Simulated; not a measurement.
**AlH₂O (quartet): correlated methods under varied settings at a displaced geometry (v2)**

Aim: run AlH₂O (quartet) at one geometry under a spread of methods and options, and see what each costs and gives.

Program: an electronic-structure code, Gaussian basis. Level of theory: the settings change from run to run. These are calculated values, not measurements.

37 further runs of the same task are left out: 16 for a known fault of the program, 10 that didn't finish, 11 set aside as unsound or not needed.

## Step 1: The system

The geometry is a PBE0/def2-TZVP stationary point (not a proven minimum) with its atoms shifted at random (size 0.100 Å).

4 atoms, charge 0, spin multiplicity 4.

Atoms are counted from 1 here; the program's logs count them from 0.

Bond lengths: Al1–O2 1.743 Å, Al1–H3 1.800 Å, Al1–H4 1.696 Å. Angles: O2–Al1–H3 66.4°, O2–Al1–H4 65.3°, H3–Al1–H4 131.7°.

## Step 2: BCCD(T)/cc-pVDZ

in.yaml

```yaml
crystal:
  periodic: [false, false, false]
  atoms:
    - {symbol: Al, position_ang: [0.060716, -0.000662, 0.648845]}
    - {symbol: O, position_ang: [-0.104158, 0.007712, -1.086095]}
    - {symbol: H, position_ang: [-0.027538, -1.646810, -0.073574]}
    - {symbol: H, position_ang: [0.055571, 1.542116, -0.055360]}
basis:
  gaussian: {orbitals: cc-pVDZ}
magnetization: {spin_polarized: true, initial_magnetization: 3}
hamiltonian: {xc: {name: r2SCAN}}
correlation: {method: bccd_t, electrons: valence, diis_vectors: 4}
scf: {omitted_lower_state_checks: [cluster_reference]}
output: {forces: true}
```

On the command line:

```console
dft run in.yaml --threads 1 --pin off --events-out ev --progress --plain --max-ram 2393MiB
```

Log, shortened:

```text
Functional definition: r2SCAN
  name "r2SCAN"
  cite "Furness, Kaplan, Ning, Perdew & Sun, J. Phys. Chem. Lett. 11, 8208 (2020) doi:10.1021/acs.jpclett.0c02405"
  cite "Furness, Kaplan, Ning, Perdew & Sun, J. Phys. Chem. Lett. 11, 9248 (2020) doi:10.1021/acs.jpclett.0c03077"
  parent r2scan
[...]
395 factors; integrals over basis functions are off by at most 1.1e-3 eV
[...]
mean field -8669.15277093 eV, -318.5854881688 hartree, gradient 5.6e-6 eV, S^2 3.773879; 5 other end points of the search recorded, 0 dependent functions left out
6 core orbitals not correlated: weight in the atoms' cores, before any rotation towards them, 1.000 or more for the frozen orbitals, at most 0.000 for the correlated occupied ones
reference -8645.63716201 eV, -317.7213054805 hartree; 7, 4 occupied and 29, 32 virtual orbitals, 395 factors
second order -6.92475216 eV of doubles, -0.33557933 eV of singles
cycle   1  -6.82373366 eV  change    4.4e-1 eV  update   1.1e-1
[...]
cycle  31  -7.23947150 eV  change    3.6e-7 eV  update   4.5e-7
perturbative correction -0.28360145 eV, -0.0104221612 hartree
[...]
Total energy: -8653.16023497 eV, -317.9977733124 hartree
Atom 0 at     0.060716    -0.000662     0.648845 Å, force     0.130572    -0.321172     1.773575 eV/Å
Atom 1 at    -0.104158     0.007712    -1.086095 Å, force    -0.180497    -0.158142    -1.661175 eV/Å
Atom 2 at    -0.027538    -1.646810    -0.073574 Å, force     0.012993    -0.125973    -0.039651 eV/Å
Atom 3 at     0.055571     1.542116    -0.055360 Å, force     0.036932     0.605288    -0.072748 eV/Å
Dipole moment:     0.033348    -0.010575     0.381942 e Å
Checks for a lower state left out: cluster_reference
```

It took 10 s on 1 thread of Arm Neoverse V2, shared host.

From the report: ⟨S²⟩ of the determinant 3.774 (pure quartet: 3.75); correlation -7.5231 eV; largest double amplitude 0.06.

## Step 3: CISD/cc-pVDZ

in.yaml

```yaml
crystal:
  periodic: [false, false, false]
  atoms:
    - {symbol: Al, position_ang: [0.060716, -0.000662, 0.648845]}
    - {symbol: O, position_ang: [-0.104158, 0.007712, -1.086095]}
    - {symbol: H, position_ang: [-0.027538, -1.646810, -0.073574]}
    - {symbol: H, position_ang: [0.055571, 1.542116, -0.055360]}
basis:
  gaussian: {orbitals: cc-pVDZ}
magnetization: {spin_polarized: false, initial_magnetization: 3}
correlation: {active_space: {ras: {orbitals: [4, 3, 29], electrons: 11, max_holes: 2, max_particles: 2}, fixed_orbitals: true}}
scf: {lower_state_search: full}
output: {forces: true}
```

Launched as before.

Log, shortened:

```text
Functional definition: HF
  name "HF"
  cite "Fock, Z. Phys. 61, 126 (1930) doi:10.1007/BF01340294"
  parent pbe
[...]
395 factors; integrals over basis functions are off by at most 1.1e-3 eV
[...]
mean field -8645.75670028 eV, -317.7256984308 hartree, gradient 1.8e-6 eV, S^2 3.750000; 19 other end points of the search recorded, 0 dependent functions left out
reference -8645.75670028 eV, -317.7256984308 hartree; 13, 10 occupied and 29, 32 virtual orbitals, 395 factors
state -8652.28153847 eV, -317.9654818119 hartree
[...]
Total energy: -8652.28153847 eV, -317.9654818119 hartree
Atom 0 at     0.060716    -0.000662     0.648845 Å, force     0.183502    -0.157392     2.311108 eV/Å
Atom 1 at    -0.104158     0.007712    -1.086095 Å, force    -0.244807    -0.511552    -2.219986 eV/Å
Atom 2 at    -0.027538    -1.646810    -0.073574 Å, force     0.019263     0.599178    -0.177081 eV/Å
Atom 3 at     0.055571     1.542116    -0.055360 Å, force     0.042043     0.069767     0.085958 eV/Å
Dipole moment:     0.025155    -0.044560     0.327163 e Å
```

Wall time 9 s (1 thread of Arm Neoverse V2, shared host).

From the report: 179,802 determinants.

## Step 4: CCSDT on ROHF/6-31G

in.yaml

```yaml
crystal:
  periodic: [false, false, false]
  atoms:
    - {symbol: Al, position_ang: [0.060716, -0.000662, 0.648845]}
    - {symbol: O, position_ang: [-0.104158, 0.007712, -1.086095]}
    - {symbol: H, position_ang: [-0.027538, -1.646810, -0.073574]}
    - {symbol: H, position_ang: [0.055571, 1.542116, -0.055360]}
basis:
  gaussian: {orbitals: 6-31G, point_charges: [{charge: 1.00, position_ang: [3.331, 0.607, -0.260]}]}
magnetization: {spin_polarized: false, initial_magnetization: 3}
hamiltonian: {pseudopotentials: {relativity: scalar}}
correlation: {method: ccsdt, electrons: valence}
scf: {lower_state_search: off}
output: {forces: true}
```

Same command.

Log, shortened:

```text
Functional definition: HF
  name "HF"
  cite "Fock, Z. Phys. 61, 126 (1930) doi:10.1007/BF01340294"
  parent pbe
[...]
526 factors; integrals over basis functions are off by at most 9.4e-8 eV
[...]
mean field -8656.16989450 eV, -318.1083762603 hartree, gradient 8.6e-6 eV, S^2 3.750000; 0 other end points of the search recorded, 0 dependent functions left out
6 core orbitals not correlated: weight in the atoms' cores, before any rotation towards them, 1.000 or more for the frozen orbitals, at most 0.000 for the correlated occupied ones
reference -8656.16989450 eV, -318.1083762603 hartree; 7, 4 occupied and 13, 16 virtual orbitals, 526 factors
second order -3.49530915 eV of doubles, -0.29810991 eV of singles
cycle   1  -4.06249759 eV  change   -2.6e-1 eV  update   1.3e-1
[...]
cycle  37  -4.99557610 eV  change    1.3e-7 eV  update   1.7e-7
[...]
Total energy: -8661.16547061 eV, -318.2919602960 hartree
Relativity: scalar
Atom 0 at     0.060716    -0.000662     0.648845 Å, force     0.083780    -0.340953     3.150788 eV/Å
Atom 1 at    -0.104158     0.007712    -1.086095 Å, force    -0.008745    -0.170519    -2.687701 eV/Å
Atom 2 at    -0.027538    -1.646810    -0.073574 Å, force    -0.061297    -0.805438    -0.180730 eV/Å
Atom 3 at     0.055571     1.542116    -0.055360 Å, force     0.066155     1.298004    -0.167853 eV/Å
Dipole moment:    -0.357118    -0.113420     0.517271 e Å
Checks for a lower state left out: starts, cluster_reference, orbital_swaps, neighbouring_geometries, increment
```

Wall time 13 s (1 thread of Arm Neoverse V2, shared host).

From the report: correlation -4.9956 eV; T1 0.086; largest double amplitude 0.08.

## Step 5: CISD/def2-SVPD

in.yaml

```yaml
crystal:
  periodic: [false, false, false]
  atoms:
    - {symbol: Al, position_ang: [0.060716, -0.000662, 0.648845]}
    - {symbol: O, position_ang: [-0.104158, 0.007712, -1.086095]}
    - {symbol: H, position_ang: [-0.027538, -1.646810, -0.073574]}
    - {symbol: H, position_ang: [0.055571, 1.542116, -0.055360]}
basis:
  gaussian: {orbitals: def2-SVPD, fitting: {mean_field: def2-universal-jkfit}, point_charges: [{charge: 1.00, position_ang: [3.603, -0.619, 0.098]}]}
magnetization: {spin_polarized: false, initial_magnetization: 3}
correlation: {active_space: {ras: {orbitals: [4, 3, 50], electrons: 11, max_holes: 2, max_particles: 2}, fixed_orbitals: true}}
scf: {lower_state_search: light}
```

Same command.

Log:

```text
Functional definition: HF
  name "HF"
  cite "Fock, Z. Phys. 61, 126 (1930) doi:10.1007/BF01340294"
  parent pbe
  exchange = exact_x
  correlation = 0
241 factors; integrals over basis functions are off by at most 4.4e-1 eV
mean field evaluation 1: about -8638.3707 eV, gradient 3.1e1 eV
mean field evaluation 2: about -8635.2380 eV, gradient 4.8e1 eV
mean field evaluation 4: about -8641.7475 eV, gradient 2.8e0 eV
mean field evaluation 8: about -8641.9772 eV, gradient 4.8e-1 eV
mean field evaluation 16: about -8641.9977 eV, gradient 4.8e-2 eV
mean field evaluation 32: about -8641.8546 eV, gradient 3.4e0 eV
mean field evaluation 64: about -8640.6945 eV, gradient 5.3e0 eV
mean field evaluation 96: about -8641.9971 eV, gradient 5.6e-1 eV
mean field evaluation 128: about -8641.0067 eV, gradient 7.2e0 eV
mean field -8642.01642821 eV, -317.5882459675 hartree, gradient 1.8e-6 eV, S^2 3.750000; 18 other end points of the search recorded, 0 dependent functions left out
reference -8642.01642821 eV, -317.5882459675 hartree; 13, 10 occupied and 50, 53 virtual orbitals, 241 factors
state -8648.90071121 eV, -317.8412387015 hartree
Total energy: -8648.90071121 eV, -317.8412387015 hartree
```

Wall time 28 s (1 thread of Arm Neoverse V2, shared host); peak memory 0.25 GiB.

From the report: 533,106 determinants.

## Step 6: All runs side by side

Where basis and cores are those of an earlier UCCSDT(Q)/cc-pVDZ run (-8653.2813 eV), and the state is the same kind, the miss against it is given.

```
                                                      level         correlated  functions  energy (eV)  from UCCSDT(Q) (meV)  time
                       BCCD(T)/cc-pVDZ (on r2SCAN orbitals)            valence         42   -8653.1602                 121.1  10 s
                                               CISD/cc-pVDZ  outside noble gas         42   -8652.2815                 999.8   9 s
CCSDT on ROHF/6-31G (beside a point charge, relativity set)            valence         26   -8661.1655                        13 s
                     CISD/def2-SVPD (beside a point charge)  outside noble gas         63   -8648.9007                        28 s
```

## Step 7: Outcome

| quantity | value |
| --- | --- |
| runs | 4 |
| quickest | CISD/cc-pVDZ, 9 s |
| slowest | CISD/def2-SVPD (beside a point charge), 28 s |

**Reading.** Total energies in different bases, with other cores or another treatment of relativity can't be set against each other. CISD/def2-SVPD (beside a point charge) took 3 times as long as CISD/cc-pVDZ; the jobs differ in more than the method. Among the correlated runs with a miss given, it spans +121 to +1000 meV. Cores frozen from Kohn-Sham orbitals shift the total energy.
